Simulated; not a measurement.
MgB$_{2}$ in space group P6/mmm (No. 191; Mg on 1a, B on 2d), DFT-PBE with PAW potentials, all energies at zero smearing, with the estimated change up to a 700 eV cutoff added, with one set of potentials and settings (totals compare only within such a set). Cell of 3 atoms (1 Mg, 2 B): -2236.027 eV.

```json
[
 {"element": "Mg", "reference phase": "P6_3/mmc, 2 atoms in the cell", "E (eV/atom)": "-1923.8026"},
 {"element": "B", "reference phase": "R-3m, 12 atoms in the cell", "E (eV/atom)": "-155.9161"}
]
```

Formation energy per atom, worked out: (-2236.027 − 1×(-1923.8026) − 2×(-155.9161))/3 = -0.131 eV/atom (-13 kJ per mol of atoms), at 0 K, without zero-point energy or fitted corrections.

Measured, for comparison: ΔH_f (eV/atom) -0.32 [room temperature; 298 K; as given in Amanda Wang, Ryan Kingsbury, Matthew McDermott et al., Scientific Reports (2021), doi:10.1038/s41598-021-94550-5] against -0.13. The calculation is for a static lattice.

The PBE relaxation kept the symmetry of its start. The references are the lowest solids computed at this level, not always the standard phases.

Potentials: the later of the program's two PAW sets.
